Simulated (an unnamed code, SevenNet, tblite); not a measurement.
How well does each level of theory give the c axis length of 1T (CdI2-type) SnSe2?

Reference value: 6.14 Å (measured, temperature not stated, not corrected to a static lattice; as tabulated in Gonzalez and Oleynik (2016), arXiv:1609.04381).

| level (code) | value (Å) |
|---|---|
| IPEA1-xTB (tblite) | 6.173 |
| SevenNet-l3i5 | 6.883 |
| LDA (unnamed code) | 5.893 |
| PBE (unnamed code) | 6.964 |
| r²SCAN+SOC (unnamed code) | … |

Question: What belongs in the gaps?

Answer: 
- r²SCAN+SOC (unnamed code), value (Å): 6.528

Differences against the reference: IPEA1-xTB +0.54 %, SevenNet-l3i5 +12.1 %, LDA -4.02 %, PBE +13.4 %, r²SCAN+SOC +6.32 %.

Leaving aside IPEA1-xTB (doubt noted below), SevenNet-l3i5 (trained on PBE data): The reference's temperature isn't stated, so close values are not ranked against it. Off by more than 1.75 %, or 2.45 % on the side where a correction would as a rule narrow the miss (bounds picked here): PBE (+13.4 %), r²SCAN+SOC (+6.32 %), LDA (-4.02 %).

The measured value isn't corrected to a static lattice, so vibrations enter the comparison.  IPEA1-xTB: this parameter set was refitted to ionisation energies, not structures. IPEA1-xTB: the run uses a supercell at the zone centre in place of a k mesh. SevenNet-l3i5: it was trained on PBE data without a dispersion term, and its c axis is long like PBE's. LDA: LDA has no dispersion term either, though it tends to give short spacings of layers, chains or molecules. PBE, r²SCAN+SOC: for a layered or molecular solid the relaxed cell lies over 5 % above the published volume, where the minimum can be shallow. PBE, r²SCAN+SOC: the cell comes from a level without a dispersion term, which matters for the spacing of layers, chains or molecules. Cutoffs differ between the levels. The unnamed code's density-functional and Hartree–Fock values are scalar-relativistic unless marked +SOC, with PAW data made under PBE.

Machine-learned potentials (SevenNet-l3i5) are trained on DFT data: a solid inside that data is no test of them.

Differences are worked out from the printed values.
